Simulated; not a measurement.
Given:

SnTe:
Space group Fm-3m (No. 225); a = 6.2884 Å, b = 6.2884 Å, c = 6.2884 Å, α = 90.00°, β = 90.00°, γ = 90.00°

```
atom  site  symmetry       x       y       z
----  ----  --------  ------  ------  ------
Te      4a      m-3m  0.0000  0.0000  0.0000
Sn      4b      m-3m  0.5000  0.5000  0.5000
```
(The calculation used a cell of 2 atoms; values per cell refer to that cell.)

This is the PBEsol-relaxed structure.

Problem. All from the unnamed program at the PBEsol level (PAW), unless another level is named. Give the electronic character.

Solution. no gap, with almost no states at the Fermi level (zero-gap or semimetallic).

Problem. Give the HSE06 gap on the PBEsol cell.

Solution. 0.11 eV (a hybrid on a coarse mesh can open a false gap in a semimetal).

Problem. And the formation energy from the elements (no fitted shifts)?

Solution. -0.28 eV/atom.

Problem. Give the gap with spin–orbit coupling.

Solution. about 0.23 eV on the mesh and path.

The cell was relaxed with PBEsol under the symmetry of its start. The measured gap is 0.30 eV (bulk gap, ARPES or transport; rounded; 0 K or low temperature; 4 K; as given in Yoichi Ando, Journal of the Physical Society of Japan (2013), arXiv:1304.5693), which this level misses. The references are the lowest solids computed at this level, not always the standard phases. Scalar-relativistic: spin–orbit coupling is off unless named, which matters more the heavier the elements.

Potentials: the later of the program's two PAW sets.
